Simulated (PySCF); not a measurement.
Computed with TPSSh-D3(BJ)/def2-TZVP // B3LYP-D3(BJ)/def2-TZVP in PySCF.

```python
import json, numpy as np
from pyscf import gto, dft
from fastk import lowrank_exchange
atoms = """
F      1.369221    -0.164778     0.744755
Si     0.000000     0.000000    -0.000000
F      0.031008     1.304801    -0.867817
F     -0.242188    -1.239322    -0.928442
F     -1.158038     0.099297     1.051504
"""
def scf(charge, spin, dm0=None):
    mol = gto.M(atom=atoms, basis='def2-tzvp', ecp={}, charge=charge, spin=spin, verbose=4, max_memory=5040)
    mf = dft.KS(mol, xc='tpssh').density_fit(auxbasis="def2-universal-jkfit")
    mf.disp = 'd3bj'
    mf.grids.level = 3
    mf.conv_tol = 1e-8
    mf.max_cycle = 60
    mf.kernel(dm0)
    if not mf.converged:
        mf = mf.newton().run(mf.mo_coeff, mf.mo_occ).undo_soscf()
    return mf
mf = scf(0, 0)
lowrank_exchange(mf)  # same exchange matrices as the stock routine, built faster for response steps
e, occ = np.ravel(mf.mo_energy), np.ravel(mf.mo_occ)
ev = 27.211386245988
occupied, empty = np.sort(e[occ > 0]) * ev, np.sort(e[occ == 0]) * ev
print("highest occupied levels (eV):", np.round(occupied[-6:], 3))
print("lowest empty levels (eV):", np.round(empty[:6], 3))
res = dict(converged=bool(mf.converged), energy=mf.e_tot, dispersion=float(mf.get_dispersion()) if mf.do_disp() else 0.0, nlc=bool(mf.do_nlc()), nao=mf.mol.nao, cycles=mf.cycles,
           occupied=occupied[-8:].tolist(), empty=empty[:8].tolist(), dipole=mf.dip_moment().tolist(), s2=float(mf.spin_square()[0]),
           mulliken=mf.mulliken_pop(verbose=3)[1].tolist(), meta_lowdin=mf.mulliken_meta(verbose=3)[1].tolist())
mf.grids = dft.gen_grid.Grids(mf.mol).set(level=2).build()  # coarser grid for the response steps
for singlet, n in ((True, 6), (False, 3)):
    td = mf.TDA(); td.singlet = singlet; td.nstates = n; td.conv_tol = 1e-4; td.kernel(); td.analyze(verbose=3)
    res["singlets" if singlet else "triplets"] = dict(e=(td.e * ev).tolist(), converged=np.ravel(td.converged).tolist(), f=td.oscillator_strength().tolist() if singlet else None)
dm = mf.make_rdm1()
res["vertical"] = []
for charge, spin in [(1, 1)]:
    ion = scf(charge, spin, np.array([dm / 2, dm / 2]) if dm.ndim == 2 else dm.sum(0))
    res["vertical"].append(dict(charge=charge, spin=spin, energy=ion.e_tot, converged=bool(ion.converged), s2=float(ion.spin_square()[0]), homo=float(np.ravel(ion.mo_energy)[np.ravel(ion.mo_occ) > 0].max() * ev)))
json.dump(res, open("result.json", "w"))
```

Output (fastk is a local helper that only speeds up exchange builds; the second block of atomic charges is the meta-Löwdin one):

```
nuclear repulsion = 270.645503024474
number of shells = 57
number of NR pGTOs = 247
number of NR cGTOs = 161
basis = def2-tzvp
ecp = {}

******** <class 'pyscf.df.df_jk.DFRKS'> ********
method = DFRKS
initial guess = minao
damping factor = 0
level_shift factor = 0
DIIS = <class 'pyscf.scf.diis.CDIIS'>
diis_start_cycle = 1
diis_space = 8
diis_damp = 0
SCF conv_tol = 1e-08
SCF conv_tol_grad = None
SCF max_cycles = 60
direct_scf = False
XC library pyscf.dft.libxc version 7.1.2
    S. Lehtola, C. Steigemann, M. J. T. Oliveira, and M. A. L. Marques,  SoftwareX 7, 1–5 (2018)
XC functionals = tpssh
    V. N. Staroverov, G. E. Scuseria, J. Tao, and J. P. Perdew,  J. Chem. Phys. 119, 12129 (2003)
radial grids:
    Treutler-Ahlrichs [JCP 102, 346 (1995); DOI:10.1063/1.469408] (M4) radial grids

becke partition: Becke, JCP 88, 2547 (1988); DOI:10.1063/1.454033
grids dens level: 3
symmetrized grids: False
small_rho_cutoff = 0
Initial guess from minao.
tot grids = 76232
******** <class 'pyscf.df.df.DF'> ********
auxbasis = def2-universal-jkfit
Calc dispersion correction with DFTD3.
Parameters: xc=tpssh, version=d3bj, atm=False
init E= -689.798125800498
  HOMO = -0.503105671447163  LUMO = -0.0374536730274713  gap/eV = 12.67104
cycle= 1 E= -689.183946035661  delta_E= 0.614  |g|= 1.01  |ddm|= 2.28
  HOMO = -0.325081235885698  LUMO = 0.018126758480264  gap/eV = 9.33917
cycle= 2 E= -688.943222778835  delta_E= 0.241  |g|= 1.67  |ddm|= 1.15
  HOMO = -0.426001718612776  LUMO = 0.0018665601862935  gap/eV = 11.64289
cycle= 3 E= -689.330608709141  delta_E= -0.387  |g|= 0.0154  |ddm|= 0.712
  HOMO = -0.425413973581222  LUMO = 0.00211584574564938  gap/eV = 11.63368
cycle= 4 E= -689.330625983107  delta_E= -1.73e-05  |g|= 0.00657  |ddm|= 0.0133
  HOMO = -0.425686999694595  LUMO = 0.00209777478846718  gap/eV = 11.64062
cycle= 5 E= -689.330630176159  delta_E= -4.19e-06  |g|= 0.000936  |ddm|= 0.00202
  HOMO = -0.425708988646758  LUMO = 0.00212793537039602  gap/eV = 11.64204
cycle= 6 E= -689.330630293939  delta_E= -1.18e-07  |g|= 0.000119  |ddm|= 0.000705
  HOMO = -0.425722694348704  LUMO = 0.0021103458406273  gap/eV = 11.64193
cycle= 7 E= -689.330630296113  delta_E= -2.17e-09  |g|= 6.23e-05  |ddm|= 0.000126
  HOMO = -0.42571918110352  LUMO = 0.0021134798831568  gap/eV = 11.64192
Extra cycle  E= -689.330630295139  delta_E= 9.74e-10  |g|= 0.000104  |ddm|= 6.17e-05
converged SCF energy = -689.330630295139
highest occupied levels (eV): [-12.558 -12.558 -12.558 -11.585 -11.584 -11.584]
lowest empty levels (eV): [0.058 2.017 2.017 2.017 5.438 5.438]
Calc dispersion correction with DFTD3.
Parameters: xc=tpssh, version=d3bj, atm=False
Dipole moment(X, Y, Z, Debye):  0.00006, -0.00026, -0.00004
 ** Mulliken atomic charges  **
charge of    0F =     -0.25444
charge of    1Si =      1.01778
charge of    2F =     -0.25448
charge of    3F =     -0.25440
charge of    4F =     -0.25446
 ** Mulliken atomic charges  **
charge of    0F =     -0.46966
charge of    1Si =      1.87869
charge of    2F =     -0.46970
charge of    3F =     -0.46965
charge of    4F =     -0.46968
tot grids = 58344

******** <class 'pyscf.tdscf.rks.TDA'> for <class 'pyscf.df.df_jk.DFRKS'> ********
nstates = 6 singlet
deg_eia_thresh = 1.000e-03
wfnsym = None
conv_tol = 0.0001
eigh lindep = 1e-12
eigh level_shift = 0
eigh max_cycle = 100

Excitation energies (eV)
[10.93862045 10.93871257 10.93875028 12.12817391 12.12822028 12.12825975]

** Singlet excitation energies and oscillator strengths **
Excited State   1:     10.93862 eV    113.35 nm  f=0.0000
Excited State   2:     10.93871 eV    113.34 nm  f=0.0000
Excited State   3:     10.93875 eV    113.34 nm  f=0.0000
Excited State   4:     12.12817 eV    102.23 nm  f=0.1486
Excited State   5:     12.12822 eV    102.23 nm  f=0.1486
Excited State   6:     12.12826 eV    102.23 nm  f=0.1486

******** <class 'pyscf.tdscf.rks.TDA'> for <class 'pyscf.df.df_jk.DFRKS'> ********
nstates = 3 triplet
deg_eia_thresh = 1.000e-03
wfnsym = None
conv_tol = 0.0001
eigh lindep = 1e-12
eigh level_shift = 0
eigh max_cycle = 100

Excitation energies (eV)
[10.6202588  10.62038342 10.62056945]

** Triplet excitation energies and oscillator strengths **
Excited State   1:     10.62026 eV    116.74 nm  f=0.0000
Excited State   2:     10.62038 eV    116.74 nm  f=0.0000
Excited State   3:     10.62057 eV    116.74 nm  f=0.0000

nuclear repulsion = 270.645503024474
number of shells = 57
number of NR pGTOs = 247
number of NR cGTOs = 161
basis = def2-tzvp
ecp = {}

******** <class 'pyscf.df.df_jk.DFUKS'> ********
method = DFUKS
initial guess = minao
damping factor = 0
level_shift factor = 0
DIIS = <class 'pyscf.scf.diis.CDIIS'>
diis_start_cycle = 1
diis_space = 8
diis_damp = 0
SCF conv_tol = 1e-08
SCF conv_tol_grad = None
SCF max_cycles = 60
direct_scf = False
number electrons alpha = 25  beta = 24
XC library pyscf.dft.libxc version 7.1.2
    S. Lehtola, C. Steigemann, M. J. T. Oliveira, and M. A. L. Marques,  SoftwareX 7, 1–5 (2018)
XC functionals = tpssh
    V. N. Staroverov, G. E. Scuseria, J. Tao, and J. P. Perdew,  J. Chem. Phys. 119, 12129 (2003)
radial grids:
    Treutler-Ahlrichs [JCP 102, 346 (1995); DOI:10.1063/1.469408] (M4) radial grids

becke partition: Becke, JCP 88, 2547 (1988); DOI:10.1063/1.454033
grids dens level: 3
symmetrized grids: False
small_rho_cutoff = 0
tot grids = 76232
******** <class 'pyscf.df.df.DF'> ********
auxbasis = def2-universal-jkfit
Calc dispersion correction with DFTD3.
Parameters: xc=tpssh, version=d3bj, atm=False
init E= -689.330630295138
  alpha nocc = 25  HOMO = -0.425716925620434  LUMO = 0.00211113782182082

WARN: beta  nocc = 24  HOMO -0.425726593866902 >= LUMO -0.425716925620437

WARN: HOMO -0.425716925620434 >= LUMO -0.425716925620437

cycle= 1 E= -688.73016842338  delta_E=  0.6  |g|= 0.367  |ddm|= 0.518
  alpha nocc = 25  HOMO = -0.680622936325676  LUMO = -0.30155519178507
  beta  nocc = 24  HOMO = -0.67944838459618  LUMO = -0.677765715762225
  HOMO = -0.679448384596  LUMO = -0.677765715762  gap/eV = 0.04579
cycle= 2 E= -688.32621579564  delta_E= 0.404  |g|= 1.08  |ddm|= 0.798
  alpha nocc = 25  HOMO = -0.737560102117394  LUMO = -0.280061460957846
  beta  nocc = 24  HOMO = -0.732164849554964  LUMO = -0.698558460488657
  HOMO = -0.732164849555  LUMO = -0.698558460489  gap/eV = 0.91448
cycle= 3 E= -688.704843549914  delta_E= -0.379  |g|= 0.462  |ddm|= 0.766
  alpha nocc = 25  HOMO = -0.731262947446148  LUMO = -0.267263573549634
  beta  nocc = 24  HOMO = -0.705416639668879  LUMO = -0.684303921320312
  HOMO = -0.705416639669  LUMO = -0.68430392132  gap/eV = 0.57451
cycle= 4 E= -688.749007138266  delta_E= -0.0442  |g|= 0.294  |ddm|= 0.427
  alpha nocc = 25  HOMO = -0.712088412896232  LUMO = -0.260259752514457
  beta  nocc = 24  HOMO = -0.690897267394195  LUMO = -0.680280820335354
  HOMO = -0.690897267394  LUMO = -0.680280820335  gap/eV = 0.28889
cycle= 5 E= -688.780891261281  delta_E= -0.0319  |g|= 0.0571  |ddm|= 0.208
  alpha nocc = 25  HOMO = -0.705058802318228  LUMO = -0.253183590964085
  beta  nocc = 24  HOMO = -0.690115692159808  LUMO = -0.670752917516976
  HOMO = -0.69011569216  LUMO = -0.670752917517  gap/eV = 0.52689
cycle= 6 E= -688.779837911276  delta_E= 0.00105  |g|= 0.0835  |ddm|= 0.139
  alpha nocc = 25  HOMO = -0.708414755863001  LUMO = -0.254383789410383
  beta  nocc = 24  HOMO = -0.692337140503234  LUMO = -0.670290594659221
  HOMO = -0.692337140503  LUMO = -0.670290594659  gap/eV = 0.59992
cycle= 7 E= -688.782430153068  delta_E= -0.00259  |g|= 0.0284  |ddm|= 0.0458
  alpha nocc = 25  HOMO = -0.708746130728871  LUMO = -0.254659062379758
  beta  nocc = 24  HOMO = -0.69258094392225  LUMO = -0.669874751058219
  HOMO = -0.692580943922  LUMO = -0.669874751058  gap/eV = 0.61787
cycle= 8 E= -688.782354078879  delta_E= 7.61e-05  |g|= 0.0337  |ddm|= 0.0215
  alpha nocc = 25  HOMO = -0.709068069488607  LUMO = -0.254912532226967
  beta  nocc = 24  HOMO = -0.692925724110279  LUMO = -0.669358850425308
  HOMO = -0.69292572411  LUMO = -0.669358850425  gap/eV = 0.64129
cycle= 9 E= -688.782744854136  delta_E= -0.000391  |g|= 0.0174  |ddm|= 0.0223
  alpha nocc = 25  HOMO = -0.709662338340738  LUMO = -0.254724450699001
  beta  nocc = 24  HOMO = -0.693190606824251  LUMO = -0.669023735653926
  HOMO = -0.693190606824  LUMO = -0.669023735654  gap/eV = 0.65761
cycle= 10 E= -688.782892108576  delta_E= -0.000147  |g|= 0.00879  |ddm|= 0.0201
  alpha nocc = 25  HOMO = -0.709757018481031  LUMO = -0.254803288297751
  beta  nocc = 24  HOMO = -0.693246109341781  LUMO = -0.669042467994124
  HOMO = -0.693246109342  LUMO = -0.669042467994  gap/eV = 0.65861
cycle= 11 E= -688.782964830586  delta_E= -7.27e-05  |g|= 0.00751  |ddm|= 0.0262
  alpha nocc = 25  HOMO = -0.709805502686158  LUMO = -0.254807289620295
  beta  nocc = 24  HOMO = -0.693285775290922  LUMO = -0.669045701604563
  HOMO = -0.693285775291  LUMO = -0.669045701605  gap/eV = 0.65961
cycle= 12 E= -688.782975612721  delta_E= -1.08e-05  |g|= 0.00713  |ddm|= 0.00327
  alpha nocc = 25  HOMO = -0.709285585614456  LUMO = -0.254873542152751
  beta  nocc = 24  HOMO = -0.692923359221446  LUMO = -0.669035896145215
  HOMO = -0.692923359221  LUMO = -0.669035896145  gap/eV = 0.65001
cycle= 13 E= -688.782912429181  delta_E= 6.32e-05  |g|= 0.00678  |ddm|= 0.0312
  alpha nocc = 25  HOMO = -0.708907158452178  LUMO = -0.254865269581188
  beta  nocc = 24  HOMO = -0.692676133803944  LUMO = -0.66874315321413
  HOMO = -0.692676133804  LUMO = -0.668743153214  gap/eV = 0.65125
cycle= 14 E= -688.782862688304  delta_E= 4.97e-05  |g|= 0.00672  |ddm|= 0.0464
  alpha nocc = 25  HOMO = -0.709957110617478  LUMO = -0.254890296865987
  beta  nocc = 24  HOMO = -0.693380545293093  LUMO = -0.669160189903729
  HOMO = -0.693380545293  LUMO = -0.669160189904  gap/eV = 0.65907
cycle= 15 E= -688.782889863515  delta_E= -2.72e-05  |g|= 0.0043  |ddm|= 0.0201
  alpha nocc = 25  HOMO = -0.709258652164989  LUMO = -0.254791621498349
  beta  nocc = 24  HOMO = -0.692904345686634  LUMO = -0.668907435460594
  HOMO = -0.692904345687  LUMO = -0.668907435461  gap/eV = 0.65299
cycle= 16 E= -688.782881808416  delta_E= 8.06e-06  |g|= 0.00244  |ddm|= 0.0253
  alpha nocc = 25  HOMO = -0.709115936159267  LUMO = -0.254822714989629
  beta  nocc = 24  HOMO = -0.692819110823462  LUMO = -0.66885908774772
  HOMO = -0.692819110823  LUMO = -0.668859087748  gap/eV = 0.65199
cycle= 17 E= -688.782878935319  delta_E= 2.87e-06  |g|= 0.00329  |ddm|= 0.00589
  alpha nocc = 25  HOMO = -0.70925384964934  LUMO = -0.254845888366113
  beta  nocc = 24  HOMO = -0.692929021864156  LUMO = -0.668988893183938
  HOMO = -0.692929021864  LUMO = -0.668988893184  gap/eV = 0.65144
cycle= 18 E= -688.782881693449  delta_E= -2.76e-06  |g|= 0.0022  |ddm|= 0.0024
  alpha nocc = 25  HOMO = -0.709441670084996  LUMO = -0.254841384929428
  beta  nocc = 24  HOMO = -0.69307427309585  LUMO = -0.6691355136004
  HOMO = -0.693074273096  LUMO = -0.6691355136  gap/eV = 0.65141
cycle= 19 E= -688.782883799992  delta_E= -2.11e-06  |g|= 0.0008  |ddm|= 0.00156
  alpha nocc = 25  HOMO = -0.709586241984684  LUMO = -0.254835398119418
  beta  nocc = 24  HOMO = -0.693175094706121  LUMO = -0.669224807394765
  HOMO = -0.693175094706  LUMO = -0.669224807395  gap/eV = 0.65172
cycle= 20 E= -688.782883884177  delta_E= -8.42e-08  |g|= 0.000672  |ddm|= 0.00155
  alpha nocc = 25  HOMO = -0.709518357583296  LUMO = -0.254839899335636
  beta  nocc = 24  HOMO = -0.693130780937404  LUMO = -0.669185630656394
  HOMO = -0.693130780937  LUMO = -0.669185630656  gap/eV = 0.65158
cycle= 21 E= -688.782884090489  delta_E= -2.06e-07  |g|= 8.17e-05  |ddm|= 0.000526
  alpha nocc = 25  HOMO = -0.709509507538355  LUMO = -0.254837631896862
  beta  nocc = 24  HOMO = -0.693124278166717  LUMO = -0.66918027485553
  HOMO = -0.693124278167  LUMO = -0.669180274856  gap/eV = 0.65155
cycle= 22 E= -688.782884097096  delta_E= -6.61e-09  |g|= 2.88e-05  |ddm|= 0.000429
  alpha nocc = 25  HOMO = -0.709510289790485  LUMO = -0.254838847822292
  beta  nocc = 24  HOMO = -0.693125725721872  LUMO = -0.6691827881329
  HOMO = -0.693125725722  LUMO = -0.669182788133  gap/eV = 0.65152
Extra cycle  E= -688.782884086101  delta_E= 1.1e-08  |g|= 0.000178  |ddm|= 0.000198
converged SCF energy = -688.782884086101  <S^2> = 0.7545459  2S+1 = 2.0045407
```

Cost: roughly 4 core-minutes.
